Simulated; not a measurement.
# BSi+ (triplet): the correlation ladder at distance Si1–B2 = 3.329 Å, cc-pVDZ, part 2 of 2

Gaussian basis; cc-pVDZ, core rule «outside noble gas», up to 6 orbitals frozen. The steps go on from the part before.

**11. CASSCF and MRCISD+Q, 6 electrons in 8 orbitals**

in.yaml

```yaml
crystal:
  periodic: [false, false, false]
  atoms:
    - {symbol: Si, position_ang: [0.000000, 0.000000, 0.000000]}
    - {symbol: B, position_ang: [0.000000, 0.000000, 3.329000]}
basis:
  gaussian: {orbitals: cc-pVDZ}
total_charge: 1
magnetization: {spin_polarized: false, initial_magnetization: 2}
correlation: {method: fic_mrcisd_q, electrons: outside_noble_gas, active_space: {window: {electrons: 6, orbitals: 8}, shells: [{species: B, l: s, shell: 2}, {species: B, l: p, shell: 2}, {species: Si, l: s, shell: 3}, {species: Si, l: p, shell: 3}]}}
```

Command:

```bash
$ dft run in.yaml --threads 1 --pin off --events-out ev --progress --plain --max-ram 2393MiB
```

The program printed (excerpt; [...] marks lines left out):

```text
Functional definition: HF
  name "HF"
  cite "Fock, Z. Phys. 61, 126 (1930) doi:10.1007/BF01340294"
  parent pbe
[...]
570 factors; integrals over basis functions are off by at most 1.7e-7 eV
[...]
mean field -8520.58236608 eV, -313.1256264951 hartree, gradient 2.9e-6 eV, S^2 2.000000; 15 other end points of the search recorded, 0 dependent functions left out
reference -8520.58236608 eV, -313.1256264951 hartree; 10, 8 occupied and 22, 24 virtual orbitals, 570 factors
state -8522.39105588 eV, -313.1920946195 hartree
contracted CI cycle   1: correlation 0.00000000 eV, 0.0000000000 hartree, residual 7.46e0 eV
contracted CI cycle   2: correlation -1.65252426 eV, -0.0607291463 hartree, residual 1.69e0 eV
contracted CI cycle   3: correlation -1.71963045 eV, -0.0631952535 hartree, residual 3.11e-1 eV
contracted CI cycle   4: correlation -1.72187421 eV, -0.0632777101 hartree, residual 7.17e-2 eV
contracted CI cycle   5: correlation -1.72198853 eV, -0.0632819111 hartree, residual 1.63e-2 eV
contracted CI cycle   6: correlation -1.72199468 eV, -0.0632821372 hartree, residual 3.50e-3 eV
contracted CI cycle   7: correlation -1.72199497 eV, -0.0632821480 hartree, residual 7.90e-4 eV
contracted CI cycle   8: correlation -1.72199499 eV, -0.0632821485 hartree, residual 1.89e-4 eV
state -8522.39105588 eV, -313.1920946195 hartree; corrected -8524.21139297 eV, -313.2589907736 hartree
Total energy: -8524.21139297 eV, -313.2589907736 hartree
Checks for a lower state left out: starts, orbital_swaps
```

Run time: 3.7 s. Hardware: 1 thread of Arm Neoverse V1, shared host.

From the report: 784 determinants; active occupations 1.95, 1.87, 0.99, 0.99, 0.06, 0.06, 0.04, 0.04.

**12. CASSCF and NEVPT2, 6 electrons in 8 orbitals**

in.yaml

```yaml
crystal:
  periodic: [false, false, false]
  atoms:
    - {symbol: Si, position_ang: [0.000000, 0.000000, 0.000000]}
    - {symbol: B, position_ang: [0.000000, 0.000000, 3.329000]}
basis:
  gaussian: {orbitals: cc-pVDZ}
total_charge: 1
magnetization: {spin_polarized: false, initial_magnetization: 2}
correlation: {method: sc_nevpt2, electrons: outside_noble_gas, active_space: {window: {electrons: 6, orbitals: 8}, shells: [{species: B, l: s, shell: 2}, {species: B, l: p, shell: 2}, {species: Si, l: s, shell: 3}, {species: Si, l: p, shell: 3}]}}
```

Same command.

The program printed (excerpt; [...] marks lines left out):

```text
Functional definition: HF
  name "HF"
  cite "Fock, Z. Phys. 61, 126 (1930) doi:10.1007/BF01340294"
  parent pbe
[...]
570 factors; integrals over basis functions are off by at most 1.7e-7 eV
[...]
mean field -8520.58236608 eV, -313.1256264951 hartree, gradient 2.9e-6 eV, S^2 2.000000; 15 other end points of the search recorded, 0 dependent functions left out
reference -8520.58236608 eV, -313.1256264951 hartree; 10, 8 occupied and 22, 24 virtual orbitals, 570 factors
state -8522.39105588 eV, -313.1920946195 hartree
state -8522.39105588 eV, -313.1920946195 hartree; corrected -8523.73686068 eV, -313.2415520338 hartree
Total energy: -8523.73686068 eV, -313.2415520338 hartree
Checks for a lower state left out: starts, orbital_swaps
```

Run time: 3 s. Hardware: 1 thread of Arm Neoverse V1, shared host.

From the report: 784 determinants; active occupations 1.95, 1.87, 0.99, 0.99, 0.06, 0.06, 0.04, 0.04.

**13. Full CI**

in.yaml

```yaml
crystal:
  periodic: [false, false, false]
  atoms:
    - {symbol: Si, position_ang: [0.000000, 0.000000, 0.000000]}
    - {symbol: B, position_ang: [0.000000, 0.000000, 3.329000]}
basis:
  gaussian: {orbitals: cc-pVDZ}
total_charge: 1
magnetization: {spin_polarized: false, initial_magnetization: 2}
correlation: {method: fci, electrons: outside_noble_gas}
```

Launched as before.

The program printed (excerpt; [...] marks lines left out):

```text
Functional definition: HF
  name "HF"
  cite "Fock, Z. Phys. 61, 126 (1930) doi:10.1007/BF01340294"
  parent pbe
[...]
570 factors; integrals over basis functions are off by at most 1.7e-7 eV
[...]
mean field -8520.58236608 eV, -313.1256264951 hartree, gradient 2.9e-6 eV, S^2 2.000000; 15 other end points of the search recorded, 0 dependent functions left out
[...]
6 core orbitals not correlated: weight in the atoms' cores, before any rotation towards them, 1.000 or more for the frozen orbitals, at most 0.000 for the correlated occupied ones
reference -8520.58236608 eV, -313.1256264951 hartree; 4, 2 occupied and 22, 24 virtual orbitals, 570 factors
state -8524.18541310 eV, -313.2580360309 hartree
Total energy: -8524.18541310 eV, -313.2580360309 hartree
```

Wall time 22 s (1 thread of Arm Neoverse V1, shared host).

From the report: 1,689,856 determinants, symmetry B1.

**14. How many determinants matter**

Natural occupations of the FCI state about the gap (report; correlated orbitals 1 to 10): 1.910, 1.858, 0.969, 0.969, 0.066, 0.063, 0.052, 0.043, 0.012, 0.011. The count of effectively unpaired electrons, Σ n²(2 − n)², is 2.15; a single determinant of this spin has 2.

**15. Misses and costs**

The yardstick is full CI for this spin, exact in this basis with these frozen cores. Rows without a time come out of other runs: HF, MP2 and CCSD of CCSD(T), CCSDT of CCSDT(Q), CASSCF and MRCISD of the multireference runs.

Differences are taken before rounding.

| method | energy from the lowest RHF (meV) | from FCI (meV) | time |
| --- | --- | --- | --- |
| RHF | 0.0 | +3603.1 |  |
| UHF | -224.6 | +3378.4 |  |
| RMP2 | -2338.0 | +1265.0 |  |
| UMP2 | -2328.4 | +1274.7 |  |
| CISD | -3268.4 | +334.6 | 1.3 s |
| RCCSD | -3475.5 | +127.6 |  |
| UCCSD | -3481.1 | +122.0 |  |
| RCCSD(T) | -3557.2 | +45.9 | 3.1 s |
| UCCSD(T) | -3556.2 | +46.9 | 3.6 s |
| BCCD(T) | -3559.5 | +43.5 | 3.3 s |
| RCCSDT | -3598.1 | +5.0 |  |
| UCCSDT | -3597.9 | +5.2 |  |
| RCCSDT(Q) | -3602.3 | +0.8 | 7.5 s |
| UCCSDT(Q) | -3602.2 | +0.8 | 8 s |
| CASSCF pair | -541.5 | +3061.6 |  |
| NEVPT2 pair | -2446.0 | +1157.0 | 2.6 s |
| CASSCF valence | -1808.7 | +1794.4 |  |
| NEVPT2 valence | -3154.5 | +448.6 | 3 s |
| MRCISD valence | -3530.7 | +72.4 |  |
| MRCISD+Q valence | -3629.0 | -26.0 | 3.7 s |
| FCI | -3603.1 | 0 | 22 s |

Among the levels timed on like hardware and quicker than the yardstick, those that no quicker one beats, quickest first: CISD (1.3 s, +334.6 meV); RCCSD(T) (3.1 s, +45.9 meV); BCCD(T) (3.3 s, +43.5 meV); MRCISD+Q valence (3.7 s, -26.0 meV); RCCSDT(Q) (7.5 s, +0.8 meV).

Not comparable, so not listed: CASSCF and MRCISD+Q, 4 electrons in 4 orbitals (they don't share determinant, frozen orbitals or solution with the rows shown, or repeat one).

The program flags RCCSD(T), BCCD(T), RCCSDT(Q) as in doubt (see the logs), so those rows may rest on another solution; read them beside their warnings.

**16. Summary of results**

The summary covers parts 1 to 2.

```
                         quantity                                                   value
         FCI below the RHF energy                                              -3.6031 eV
                    RMP2 from FCI                                             +1265.0 meV
                    UMP2 from FCI                                             +1274.7 meV
                   RCCSD from FCI                                              +127.6 meV
                RCCSD(T) from FCI                                               +45.9 meV
                UCCSD(T) from FCI                                               +46.9 meV
               RCCSDT(Q) from FCI                                                +0.8 meV
               UCCSDT(Q) from FCI                                                +0.8 meV
             NEVPT2 pair from FCI                                             +1157.0 meV
          NEVPT2 valence from FCI                                              +448.6 meV
        MRCISD+Q valence from FCI                                               -26.0 meV
levels within 1 kcal/mol (43 meV)  RCCSDT, UCCSDT, RCCSDT(Q), UCCSDT(Q), MRCISD+Q valence
                    T1 diagnostic                                                   0.042
   effectively unpaired electrons                                                    2.15
```

In words: RCCSD(T) misses by +45.9 meV, 1.3 % of the correlation energy. MRCISD+Q valence falls below full CI: the +Q correction isn't variational, and the cores differ from full CI's. The occupations are near whole numbers, but T1 = 0.042 shows that the orbitals relax strongly. Of the multireference levels listed MRCISD+Q valence comes nearest in total energy (-26.0 meV), which doesn't show that its space is the better one. These misses are within one basis, not against nature; the frozen cores of restricted and unrestricted runs differ, which can shift their rows.

For cost: RCCSDT(Q) gets within 0.8 meV in 7.5 s, where FCI took 22 s; the quickest level in the cost chart, CISD, takes 1.3 s and misses by 334.6 meV.
